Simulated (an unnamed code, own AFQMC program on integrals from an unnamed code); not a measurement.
# CH₂Si+ (doublet): quantum Monte Carlo beside coupled cluster, cc-pVDZ, part 2 of 2

unnamed code, Gaussian basis, and an in-house AFQMC program on its integrals; all values are calculated; cc-pVDZ, frozen cores.

### Step 12. Phaseless AFQMC, CISD trial on UHF

It reads the integrals that the CCSD(T) run on this determinant wrote.

Command:

```sh
afqmc ham --method phaseless --trial cisd --walkers 60 --populations 1 --least-time 40 --time-step 0.005 --steps-per-block 50 --equilibration-blocks 28 --max-blocks 300 --target-error 0.00036 --factor-cut 1e-05 --start spin_pure --seed 9143 --release-times 0.24,0.51,0.99,1.62,2.4 --release-step 0.03 --release-every 4 --taylor-order 6
```

Log:

```text
orbitals 36  electrons 5 4  factors 266 of 402
reference energy -327.47999874 Eh
CCSD correlation -0.17804364 Eh in 26 cycles, weight of the determinant in the CISD state 0.8580
energy of the start -327.646103 Eh
 block  time / (1/Eh)  mean weight  energy / Eh
     1     0.250  1.0029  -327.649623
     2     0.500  1.0009  -327.654270
     3     0.750  0.9994  -327.658377
     4     1.000  1.0006  -327.658240
     5     1.250  1.0006  -327.659650
     6     1.500  0.9993  -327.664054
     7     1.750  1.0000  -327.662734
     8     2.000  1.0016  -327.665719
     9     2.250  0.9994  -327.668507
    10     2.500  0.9988  -327.665364
    17     4.250  0.9996  -327.668477
    25     6.250  1.0027  -327.673880
    33     8.250  1.0006  -327.667849
    41    10.250  0.9999  -327.668715
    49    12.250  0.9974  -327.672941
    57    14.250  1.0003  -327.669933
    65    16.250  1.0002  -327.665899
    73    18.250  0.9996  -327.663147
    81    20.250  0.9901  -327.665173
    89    22.250  1.0001  -327.658324
    97    24.250  1.0011  -327.662519
   105    26.250  0.9995  -327.666215
   113    28.250  1.0007  -327.660635
   121    30.250  1.0006  -327.667714
   129    32.250  1.0006  -327.666048
   137    34.250  1.0021  -327.662707
   145    36.250  0.9996  -327.665706
   153    38.250  0.9994  -327.665979
   161    40.250  1.0010  -327.670258
   169    42.250  1.0023  -327.660970
   177    44.250  0.9995  -327.660999
   185    46.250  1.0003  -327.664705
   193    48.250  0.9994  -327.672639
   201    50.250  0.9996  -327.663930
   209    52.250  1.0004  -327.660615
   217    54.250  1.0012  -327.671309
   225    56.250  0.9990  -327.661811
   233    58.250  0.9975  -327.661356
   241    60.250  1.0018  -327.661172
   249    62.250  1.0015  -327.662358
   257    64.250  0.9984  -327.662490
   265    66.250  1.0015  -327.659995
   273    68.250  0.9982  -327.663415
   281    70.250  0.9995  -327.660027
   289    72.250  1.0014  -327.664536
   297    74.250  1.0012  -327.667306
   305    76.250  0.9990  -327.666668
   313    78.250  1.0005  -327.664933
   321    80.250  1.0014  -327.657909
blocks merged  error / Eh  count
     1  0.000241  300
     2  0.000298  150
     4  0.000370  75
     8  0.000423  37
    16  0.000458  18
    32  0.000503  9
released: time / (1/Eh)  energy / Eh  error  mean overlap
  0.24  -327.664291  0.000506  1.0013
  0.51  -327.664774  0.000550  1.0077
  0.99  -327.664654  0.000512  0.9910
  1.62  -327.664797  0.000648  0.9844
  2.40  -327.664814  0.000692  0.9696
energy -327.664301 +/- 0.000458 Eh
```

Hardware: 1 thread of Arm Neoverse V2, shared host.

Energy -8916.1999 ± 0.0125 eV. Caveats: constraint bias not in the error.

### Step 13. Phaseless AFQMC, single-determinant trial on UHF

It reads the integrals that the CCSD(T) run on this determinant wrote.

Command:

```sh
afqmc ham --method phaseless --trial hf --walkers 120 --populations 1 --least-time 40 --time-step 0.005 --steps-per-block 20 --equilibration-blocks 112 --max-blocks 600 --target-error 0.00108 --factor-cut 1e-05 --start spin_pure --seed 5135 --taylor-order 6
```

Log:

```text
orbitals 36  electrons 5 4  factors 266 of 402
reference energy -327.47999874 Eh
CCSD correlation -0.17804364 Eh in 26 cycles, weight of the determinant in the CISD state 0.8580
energy of the start -327.480891 Eh
 block  time / (1/Eh)  mean weight  energy / Eh
     1     0.100  1.0000  -327.513044
     2     0.200  1.0032  -327.539979
     3     0.300  1.0011  -327.562172
     4     0.400  1.0012  -327.576825
     5     0.500  0.9995  -327.586523
     6     0.600  1.0000  -327.597724
     7     0.700  0.9982  -327.609120
     8     0.800  0.9998  -327.616095
     9     0.900  1.0010  -327.620278
    10     1.000  1.0002  -327.618348
    18     1.800  1.0008  -327.652142
    35     3.500  1.0005  -327.660739
    52     5.200  0.9994  -327.651110
    69     6.900  0.9995  -327.658800
    86     8.600  1.0012  -327.663736
   103    10.300  1.0004  -327.657538
   120    12.000  1.0006  -327.662506
   137    13.700  1.0001  -327.654201
   154    15.400  1.0014  -327.663179
   171    17.100  0.9996  -327.646677
   188    18.800  1.0001  -327.680228
   205    20.500  0.9997  -327.672718
   222    22.200  1.0015  -327.646710
   239    23.900  1.0001  -327.655944
   256    25.600  1.0007  -327.656048
   273    27.300  0.9965  -327.665164
   290    29.000  0.9990  -327.671173
   307    30.700  0.9992  -327.664340
   324    32.400  0.9991  -327.649604
   341    34.100  1.0019  -327.648204
   358    35.800  1.0011  -327.679401
   375    37.500  0.9996  -327.668220
   392    39.200  0.9983  -327.659218
   409    40.900  1.0003  -327.670191
   426    42.600  1.0023  -327.659105
   443    44.300  0.9995  -327.658135
   460    46.000  1.0018  -327.656272
   477    47.700  0.9999  -327.644622
   494    49.400  1.0017  -327.656593
   511    51.100  1.0002  -327.642784
   528    52.800  1.0010  -327.657682
   545    54.500  0.9983  -327.650170
   562    56.200  1.0014  -327.654815
   579    57.900  0.9994  -327.650528
   596    59.600  0.9989  -327.654728
   613    61.300  0.9991  -327.638241
   630    63.000  1.0002  -327.649510
   647    64.700  1.0003  -327.660413
   664    66.400  0.9987  -327.650887
   681    68.100  0.9984  -327.645454
   698    69.800  1.0002  -327.637421
blocks merged  error / Eh  count
     1  0.000494  600
     2  0.000662  300
     4  0.000861  150
     8  0.001081  75
    16  0.001298  37
    32  0.001390  18
    64  0.001499  9
energy -327.656298 +/- 0.001390 Eh
```

Energy -8915.9821 ± 0.0378 eV. The run doesn't count as converged. Caveats: constraint bias not in the error; halves of the run differ.

### Step 14. Free-projection AFQMC, CISD trial on UHF

It reads the integrals that the CCSD(T) run on this determinant wrote.

Command:

```sh
afqmc ham --method free --trial cisd --walkers 60 --time-step 0.03 --max-blocks 80 --target-error 0.00036 --factor-cut 1e-05 --seed 8165 --times 0,0.3,0.6,1.2,1.8,2.4,3.6,4.8,6 --taylor-order 8
```

Log:

```text
orbitals 36  electrons 5 4  factors 266 of 402
reference energy -327.47999874 Eh
CCSD correlation -0.17804364 Eh in 26 cycles, weight of the determinant in the CISD state 0.8580
repeat  energy at the last time / Eh  error
    10  -327.666047  0.002047
    20  -327.665773  0.001202
    30  -327.666548  0.001037
    40  -327.667257  0.000939
    50  -327.666052  0.001126
    60  -327.666710  0.001019
    70  -327.666305  0.000896
    80  -327.665943  0.000789
time / (1/Eh)  energy / Eh  error  mean overlap
  0.00  -327.658012  0.000119  1.1654
  0.30  -327.661676  0.000151  1.1712
  0.60  -327.663612  0.000187  1.1685
  1.20  -327.665388  0.000221  1.1629
  1.80  -327.665858  0.000256  1.1726
  2.40  -327.665933  0.000312  1.1888
  3.60  -327.666728  0.000424  1.1995
  4.80  -327.667158  0.000506  1.2038
  6.00  -327.665943  0.000789  1.2430
energy -327.665943 +/- 0.000789 Eh
```

Energy -8916.2445 ± 0.0215 eV. Caveats: remainder of the start not in the error; start is not spin pure; error above the target.

### Step 15. CCSD(T) on ROHF

The input, in.yaml:

```yaml
crystal:
  periodic: [false, false, false]
  atoms:
    - {symbol: Si, position_ang: [0.000000, 0.000000, 0.477506]}
    - {symbol: C, position_ang: [0.000000, 0.000000, -1.342750]}
    - {symbol: H, position_ang: [0.000000, 1.212489, 1.347482]}
    - {symbol: H, position_ang: [0.000000, -1.212489, 1.347482]}
basis:
  gaussian: {orbitals: cc-pVDZ}
total_charge: 1
magnetization: {spin_polarized: false, initial_magnetization: 1}
correlation: {method: ccsd_t, electrons: outside_noble_gas, hamiltonian_folder: ham}
```

Command:

```sh
dft run in.yaml --threads 1 --pin off --events-out ev --progress --plain --max-ram 1843MiB
```

Log, cut to the lines that bear on the results:

```text
Functional definition: HF
  name "HF"
  cite "Fock, Z. Phys. 61, 126 (1930) doi:10.1007/BF01340294"
  parent pbe
[...]
402 factors; integrals over basis functions are off by at most 1.3e-3 eV
[...]
mean field -8910.66242018 eV, -327.4608040777 hartree, gradient 1.1e-6 eV, S^2 0.750000; 10 other end points of the search recorded, 0 dependent functions left out
[...]
determinant -8910.66242018 eV, -327.4608040777 hartree, with singles and doubles -8916.00515233 eV, -327.6571458627 hartree
determinant -8909.99877441 eV, -327.4364155456 hartree, with singles and doubles -8915.18791706 eV, -327.6271130204 hartree
determinant -8909.63734518 eV, -327.4231332664 hartree, with singles and doubles -8915.15738618 eV, -327.6259910312 hartree
determinant -8908.07898785 eV, -327.3658646906 hartree, with singles and doubles -8913.15383208 eV, -327.5523617763 hartree
unrestricted determinant -8911.18473348 eV, -327.4799987373 hartree, S^2 1.4489
6 core orbitals not correlated: weight in the atoms' cores, before any rotation towards them, 1.000 or more for the frozen orbitals, at most 0.000 for the correlated occupied ones
reference -8910.66242018 eV, -327.4608040777 hartree; 5, 4 occupied and 31, 32 virtual orbitals, 402 factors
second order -4.06873657 eV of doubles, -0.04755607 eV of singles
cycle   1  -5.34296440 eV  change   -2.3e-4 eV  update   1.7e-3
[...]
cycle   9  -5.34439306 eV  change    1.5e-6 eV  update   2.4e-6
perturbative correction -0.16250940 eV, -0.0059721102 hartree
Total energy: -8916.16932264 eV, -327.6631790103 hartree
```

Wall time 2.9 s (1 thread of Arm Neoverse V2, shared host); peak memory 0.27 GiB.

From the report: correlation -5.5069 eV; T1 0.028; largest double amplitude 0.10.

This run also writes the integrals to the folder ham.

### Step 16. CCSDT(Q) on ROHF

Edit in.yaml of step 15 so:

```diff
@@ -11,2 +11,2 @@
 magnetization: {spin_polarized: false, initial_magnetization: 1}
-correlation: {method: ccsd_t, electrons: outside_noble_gas, hamiltonian_folder: ham}
+correlation: {method: ccsdt_q, electrons: outside_noble_gas}
```

The command is unchanged.

Log, cut to the lines that bear on the results:

```text
Functional definition: HF
  name "HF"
  cite "Fock, Z. Phys. 61, 126 (1930) doi:10.1007/BF01340294"
  parent pbe
[...]
784 factors; integrals over basis functions are off by at most 2.1e-7 eV
[...]
mean field -8910.66245887 eV, -327.4608054997 hartree, gradient 1.1e-6 eV, S^2 0.750000; 10 other end points of the search recorded, 0 dependent functions left out
[...]
determinant -8910.66245887 eV, -327.4608054997 hartree, with singles and doubles -8916.00519109 eV, -327.6571472870 hartree
determinant -8909.99880746 eV, -327.4364167602 hartree, with singles and doubles -8915.18795366 eV, -327.6271143656 hartree
determinant -8909.63738370 eV, -327.4231346820 hartree, with singles and doubles -8915.15742443 eV, -327.6259924371 hartree
determinant -8908.07902409 eV, -327.3658660223 hartree, with singles and doubles -8913.15386983 eV, -327.5523631635 hartree
unrestricted determinant -8911.18477401 eV, -327.4800002267 hartree, S^2 1.4489
6 core orbitals not correlated: weight in the atoms' cores, before any rotation towards them, 1.000 or more for the frozen orbitals, at most 0.000 for the correlated occupied ones
reference -8910.66245887 eV, -327.4608054997 hartree; 5, 4 occupied and 31, 32 virtual orbitals, 784 factors
second order -4.06877478 eV of doubles, -0.04755598 eV of singles
cycle   1  -4.91386019 eV  change   -8.0e-1 eV  update   8.5e-2
[...]
cycle  22  -5.55341205 eV  change   -2.2e-7 eV  update   3.1e-7
perturbative correction -0.00957129 eV, -0.0003517385 hartree
Total energy: -8916.22544222 eV, -327.6652413669 hartree
```

It took 14 s on 1 thread of Arm Neoverse V2, shared host; peak memory 0.27 GiB.

From the report: correlation -5.5630 eV; T1 0.031; largest double amplitude 0.13.

### Step 17. Phaseless AFQMC, CISD trial on ROHF

It reads the integrals that the CCSD(T) run on this determinant wrote.

Command:

```sh
afqmc ham --method phaseless --trial cisd --walkers 60 --populations 1 --least-time 40 --time-step 0.005 --steps-per-block 50 --equilibration-blocks 28 --max-blocks 300 --target-error 0.00036 --factor-cut 1e-05 --start spin_pure --seed 9143 --release-times 0.24,0.51,0.99,1.62,2.4 --release-step 0.03 --release-every 4 --taylor-order 6
```

Log:

```text
orbitals 36  electrons 5 4  factors 266 of 402
reference energy -327.46080408 Eh
CCSD correlation -0.19640273 Eh in 13 cycles, weight of the determinant in the CISD state 0.8672
energy of the start -327.657207 Eh
 block  time / (1/Eh)  mean weight  energy / Eh
     1     0.250  1.0022  -327.654779
     2     0.500  1.0005  -327.656013
     3     0.750  1.0006  -327.657936
     4     1.000  0.9996  -327.659171
     5     1.250  0.9993  -327.658138
     6     1.500  1.0000  -327.661627
     7     1.750  0.9983  -327.660410
     8     2.000  1.0021  -327.661972
     9     2.250  0.9992  -327.664120
    10     2.500  0.9975  -327.663090
    13     3.250  0.9993  -327.666177
    19     4.750  0.9990  -327.661024
    25     6.250  1.0021  -327.665552
    31     7.750  0.9996  -327.664107
    37     9.250  0.9996  -327.662243
    43    10.750  0.9988  -327.669416
    49    12.250  0.9999  -327.665277
    55    13.750  1.0016  -327.664458
    61    15.250  0.9982  -327.665469
    67    16.750  1.0003  -327.663759
    73    18.250  0.9996  -327.662556
    79    19.750  0.9995  -327.659236
    85    21.250  0.9987  -327.668346
    91    22.750  0.9975  -327.658828
    97    24.250  1.0017  -327.667096
   103    25.750  1.0007  -327.668608
   109    27.250  0.9993  -327.663725
   115    28.750  1.0008  -327.656942
   121    30.250  0.9998  -327.661234
   127    31.750  1.0018  -327.664456
   133    33.250  1.0021  -327.660969
   139    34.750  0.9982  -327.659347
   145    36.250  1.0001  -327.663215
   151    37.750  0.9994  -327.675366
   157    39.250  1.0007  -327.660924
   163    40.750  1.0009  -327.663498
   169    42.250  1.0021  -327.667992
   175    43.750  1.0023  -327.662476
   181    45.250  1.0004  -327.660906
   187    46.750  1.0006  -327.668325
   193    48.250  0.9999  -327.666481
   199    49.750  1.0006  -327.670837
   205    51.250  1.0000  -327.659609
   211    52.750  0.9953  -327.663166
   217    54.250  1.0000  -327.668714
   223    55.750  1.0008  -327.665515
   229    57.250  1.0005  -327.666663
   235    58.750  1.0005  -327.663540
   241    60.250  1.0032  -327.664232
   247    61.750  0.9991  -327.668250
   253    63.250  0.9963  -327.667000
   259    64.750  1.0005  -327.663261
   265    66.250  1.0006  -327.665756
blocks merged  error / Eh  count
     1  0.000241  240
     2  0.000285  120
     4  0.000344  60
     8  0.000350  30
    16  0.000400  15
released: time / (1/Eh)  energy / Eh  error  mean overlap
  0.24  -327.664561  0.000456  1.0011
  0.51  -327.665237  0.000531  0.9995
  0.99  -327.665058  0.000547  0.9930
  1.62  -327.665492  0.000538  1.0046
  2.40  -327.665723  0.000700  0.9735
energy -327.664287 +/- 0.000350 Eh
```

Energy -8916.1995 ± 0.0095 eV. The run doesn't count as converged. Caveats: constraint bias not in the error; halves of the run differ.

### Step 18. Phaseless AFQMC, single-determinant trial on ROHF

It reads the integrals that the CCSD(T) run on this determinant wrote.

Command:

```sh
afqmc ham --method phaseless --trial hf --walkers 120 --populations 1 --least-time 40 --time-step 0.005 --steps-per-block 20 --equilibration-blocks 112 --max-blocks 600 --target-error 0.00108 --factor-cut 1e-05 --start spin_pure --seed 5135 --taylor-order 6
```

Log:

```text
orbitals 36  electrons 5 4  factors 266 of 402
reference energy -327.46080408 Eh
CCSD correlation -0.19640273 Eh in 13 cycles, weight of the determinant in the CISD state 0.8672
energy of the start -327.460805 Eh
 block  time / (1/Eh)  mean weight  energy / Eh
     1     0.100  1.0002  -327.494131
     2     0.200  1.0025  -327.522340
     3     0.300  1.0015  -327.541631
     4     0.400  1.0012  -327.556499
     5     0.500  0.9991  -327.568178
     6     0.600  1.0006  -327.588142
     7     0.700  0.9986  -327.596112
     8     0.800  1.0008  -327.601609
     9     0.900  1.0009  -327.614466
    10     1.000  1.0012  -327.622732
    18     1.800  1.0005  -327.648988
    35     3.500  1.0001  -327.657851
    52     5.200  0.9987  -327.635669
    69     6.900  0.9999  -327.645209
    86     8.600  1.0000  -327.660020
   103    10.300  1.0010  -327.664863
   120    12.000  1.0001  -327.653209
   137    13.700  0.9993  -327.671419
   154    15.400  1.0006  -327.646336
   171    17.100  0.9988  -327.648346
   188    18.800  0.9996  -327.671184
   205    20.500  1.0011  -327.668134
   222    22.200  1.0019  -327.638065
   239    23.900  1.0007  -327.653738
   256    25.600  0.9995  -327.666116
   273    27.300  0.9988  -327.676319
   290    29.000  0.9991  -327.662340
   307    30.700  0.9992  -327.650193
   324    32.400  0.9991  -327.675496
   341    34.100  1.0001  -327.659472
   358    35.800  1.0008  -327.675872
   375    37.500  0.9977  -327.692277
   392    39.200  0.9986  -327.659526
   409    40.900  0.9994  -327.671407
   426    42.600  1.0010  -327.667152
   443    44.300  0.9984  -327.669751
   460    46.000  1.0005  -327.655805
   477    47.700  0.9999  -327.695672
   494    49.400  1.0008  -327.640489
   511    51.100  1.0027  -327.663124
   528    52.800  1.0015  -327.654247
   545    54.500  1.0004  -327.697416
   562    56.200  1.0003  -327.658980
   579    57.900  0.9993  -327.644995
   596    59.600  0.9996  -327.659945
   613    61.300  0.9996  -327.656717
   630    63.000  1.0006  -327.645469
   647    64.700  0.9997  -327.647566
   664    66.400  0.9995  -327.656707
   681    68.100  0.9985  -327.650569
   698    69.800  1.0005  -327.656780
blocks merged  error / Eh  count
     1  0.000630  600
     2  0.000841  300
     4  0.001108  150
     8  0.001409  75
    16  0.001577  37
    32  0.001937  18
    64  0.002185  9
energy -327.663711 +/- 0.001937 Eh
```

Hardware: 1 thread of Arm Neoverse V2, shared host.

Energy -8916.1838 ± 0.0527 eV. Caveats: constraint bias not in the error; error above the target.

### Step 19. Free-projection AFQMC, CISD trial on ROHF

It reads the integrals that the CCSD(T) run on this determinant wrote.

Command:

```sh
afqmc ham --method free --trial cisd --walkers 60 --time-step 0.03 --max-blocks 80 --target-error 0.00036 --factor-cut 1e-05 --seed 8165 --times 0,0.3,0.6,1.2,1.8,2.4,3.6,4.8,6 --taylor-order 8
```

Log:

```text
orbitals 36  electrons 5 4  factors 266 of 402
reference energy -327.46080408 Eh
CCSD correlation -0.19640273 Eh in 13 cycles, weight of the determinant in the CISD state 0.8672
repeat  energy at the last time / Eh  error
    10  -327.667147  0.003037
    20  -327.665953  0.001810
    30  -327.666491  0.001477
    40  -327.666829  0.001338
    50  -327.666698  0.001150
    60  -327.665497  0.001045
    70  -327.665857  0.000984
    80  -327.666039  0.000908
time / (1/Eh)  energy / Eh  error  mean overlap
  0.00  -327.657478  0.000128  1.1552
  0.30  -327.661128  0.000167  1.1572
  0.60  -327.662778  0.000171  1.1541
  1.20  -327.664320  0.000205  1.1457
  1.80  -327.664666  0.000257  1.1602
  2.40  -327.664681  0.000329  1.1551
  3.60  -327.664679  0.000468  1.1500
  4.80  -327.665089  0.000744  1.1634
  6.00  -327.666039  0.000908  1.1688
energy -327.666039 +/- 0.000908 Eh
```

Energy -8916.2471 ± 0.0247 eV. Caveats: remainder of the start not in the error; error above the target.

### Step 20. AFQMC on the ladder

On the UHF determinant, counted from CCSDT(Q) (a yardstick, not exact):

```csv
level,energy (eV),from CCSDT(Q) (kJ/mol),statistical error (kJ/mol)
HF,-8911.1847,+486.5,
MP2,-8914.8412,+133.7,
CCSD,-8916.0296,+19.0,
CCSD(T),-8916.1956,+3.0,
CCSDT(Q),-8916.2266,0.0,
"Phaseless AFQMC, CISD trial, step 0.005, 60 walkers",-8916.1999,+2.6,1.2
"Free-projection AFQMC, CISD trial, step 0.03, 60 walkers",-8916.2445,-1.7,2.1
```

On the ROHF determinant, counted from CCSDT(Q) (a yardstick, not exact):

```csv
level,energy (eV),from CCSDT(Q) (kJ/mol),statistical error (kJ/mol)
HF,-8910.6624,+536.8,
MP2,-8914.7787,+139.6,
CCSD,-8916.0068,+21.1,
CCSD(T),-8916.1693,+5.4,
CCSDT(Q),-8916.2254,0.0,
"Phaseless AFQMC, single-determinant trial, step 0.005, 120 walkers",-8916.1838,+4.0,5.1
"Free-projection AFQMC, CISD trial, step 0.03, 60 walkers",-8916.2471,-2.1,2.4
```

The functionals' totals stand on their own zeros and serve differences with other points: PBE -8926.138 eV; r2SCAN -8930.365 eV; PBE0 -8927.033 eV; B3LYP -8932.380 eV; wB97M-V -8930.614 eV; B2PLYP -8927.173 eV.

### Step 21. Outcome

This closing draws on all 2 parts.

| quantity | value |
| --- | --- |
| CCSD(T) on UHF from CCSDT(Q) | +3.0 kJ/mol |
| Phaseless AFQMC, CISD trial on UHF from CCSDT(Q) | +2.6 ± 1.2 kJ/mol |
| Free-projection AFQMC, CISD trial on UHF from CCSDT(Q) | -1.7 ± 2.1 kJ/mol |
| CCSD(T) on ROHF from CCSDT(Q) | +5.4 kJ/mol |
| Phaseless AFQMC, single-determinant trial on ROHF from CCSDT(Q) | +4.0 ± 5.1 kJ/mol |
| Free-projection AFQMC, CISD trial on ROHF from CCSDT(Q) | -2.1 ± 2.4 kJ/mol |

In words: On UHF the phaseless walk with the CISD trial lies +2.6 kJ/mol from CCSDT(Q), within three error bars. Free projection has no constraint; at the last time it gives -1.7 ± 2.1 kJ/mol, and from a start that isn't spin pure other spins can mix in. Error bars are statistical and leave out the constraint, the time step and what remains of the start.
